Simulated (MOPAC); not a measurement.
Job for MOPAC: AM1 on NH3 (SMILES N).

```
AM1 1SCF PRECISE CHARGE=0 THREADS=1
H3N

N      0.01650301 1     0.00067770 1     0.62235179 1
H     -0.30499019 1    -0.92669669 1     0.36976459 1
H     -0.77807602 1     0.63016042 1     0.63148065 1
H      0.67795129 1     0.32053403 1    -0.07512107 1
```

Output:

```
*******************************************************************************
 **                                                                           **
 **                              MOPAC v23.2.5                                **
 **                                                                           **
 *******************************************************************************
 ** MOPAC's Digital Object Identifier: https://doi.org/10.5281/zenodo.6511958 **
 **                                                                           **
 ** Please cite the open-source release paper for use of this MOPAC version:  **
 ** J. E. Moussa and J. J. P. Stewart (2026)                                  **
 ** MOPAC: An open-source semiempirical molecular orbital program             **
 ** J. Open Source Softw., 11(119), 8025, https://doi.org/10.21105/joss.08025 **
 *******************************************************************************

                              AM1 CALCULATION RESULTS

 *******************************************************************************
 *  AM1        - The AM1 Hamiltonian to be used
 *
 *
 *
 *                 CHARGE ON SYSTEM = 0
 *
 *
 *
 *  PRECISE    - TIGHTER CRITERIA TO BE USED
 *  1SCF       - DO 1 SCF AND THEN STOP
 *  THREADS=1  - MULTI-THREADING NOT USED
 *  T=         - A TIME OF 172800.0 SECONDS REQUESTED
 *  DUMP=N     - RESTART FILE WRITTEN EVERY 7200.0 SECONDS REQUESTED
 *******************************************************************************
AM1 1SCF PRECISE CHARGE=0 THREADS=1
 H3N

   ATOM   CHEMICAL          X               Y               Z
  NUMBER   SYMBOL      (ANGSTROMS)     (ANGSTROMS)     (ANGSTROMS)

     1       N          0.01650301  *   0.00067770  *   0.62235179  *
     2       H         -0.30499019  *  -0.92669669  *   0.36976459  *
     3       H         -0.77807602  *   0.63016042  *   0.63148065  *
     4       H          0.67795129  *   0.32053403  *  -0.07512107  *



          CARTESIAN COORDINATES

    NO.       ATOM           X           Y           Z

     1         N          0.0165      0.0007      0.6224
     2         H         -0.3050     -0.9267      0.3698
     3         H         -0.7781      0.6302      0.6315
     4         H          0.6780      0.3205     -0.0751

  H: (AM1): M.J.S. DEWAR ET AL, J. AM. CHEM. SOC. 107 3902-3909 (1985)
  N: (AM1): M.J.S. DEWAR ET AL, J. AM. CHEM. SOC. 107 3902-3909 (1985)

           Empirical Formula: H3 N  =     4 atoms



      MOLECULAR POINT GROUP   :   C3v


      RHF CALCULATION, NO. OF DOUBLY OCCUPIED LEVELS = 4


 -------------------------------------------------------------------------------
 AM1 1SCF PRECISE CHARGE=0 THREADS=1
 H3N



     1SCF WAS SPECIFIED, SO BFGS WAS NOT USED
     SCF FIELD WAS ACHIEVED


                              AM1 CALCULATION
                                                       MOPAC v23.2.5 Linux




          FINAL HEAT OF FORMATION =         -6.94236 KCAL/MOL =     -29.04681 KJ/MOL


          COSMO AREA              =         48.03 SQUARE ANGSTROMS
          COSMO VOLUME            =         30.20 CUBIC ANGSTROMS

          IONIZATION POTENTIAL    =         10.424954 EV
          HOMO LUMO ENERGIES (EV) =        -10.425  4.101
          NO. OF FILLED LEVELS    =          4
          MOLECULAR WEIGHT        =         17.0304         POINT GROUP:  C3v

          MOLECULAR DIMENSIONS (Angstroms)

            Atom       Atom       Distance
            H     4    H     2     1.64915
            H     3    H     4     1.42679
            H     2    N     1     0.34841


          SCF CALCULATIONS        =          1





   ATOM   CHEMICAL          X               Y               Z
  NUMBER   SYMBOL      (ANGSTROMS)     (ANGSTROMS)     (ANGSTROMS)

     1       N          0.01650301  *   0.00067770  *   0.62235179  *
     2       H         -0.30499019  *  -0.92669669  *   0.36976459  *
     3       H         -0.77807602  *   0.63016042  *   0.63148065  *
     4       H          0.67795129  *   0.32053403  *  -0.07512107  *

                             CARTESIAN COORDINATES

   1    N        0.016503010     0.000677700     0.622351790
   2    H       -0.304990190    -0.926696690     0.369764590
   3    H       -0.778076020     0.630160420     0.631480650
   4    H        0.677951290     0.320534030    -0.075121070


           Empirical Formula: H3 N  =     4 atoms



      MOLECULAR POINT GROUP   :   C3v


                  EIGENVALUES
 -32.40117 -15.78086 -15.76852 -10.42495   4.10102   6.03775   6.04690


              NET ATOMIC CHARGES AND DIPOLE CONTRIBUTIONS

  ATOM NO.   TYPE          CHARGE      No. of ELECS.   s-Pop       p-Pop
    1          N          -0.392528        5.3925     1.59470     3.79783
    2          H           0.130937        0.8691     0.86906
    3          H           0.130665        0.8693     0.86934
    4          H           0.130926        0.8691     0.86907
 DIPOLE           X         Y         Z       TOTAL
 POINT-CHG.    -0.285     0.013    -0.592     0.657
 HYBRID        -0.524     0.024    -1.090     1.209
 SUM           -0.809     0.037    -1.681     1.866


          ATOMIC ORBITAL ELECTRON POPULATIONS

     Atom    s        px        py        pz
    1  N   1.59470   1.17918   1.06785   1.55079
    2  H   0.86906
    3  H   0.86934
    4  H   0.86907

 **********************
 *                    *
 * JOB ENDED NORMALLY *
 *                    *
 **********************




 == MOPAC DONE ==
```

The run finished.

Cost: about 0.020 core-seconds (a rough figure).
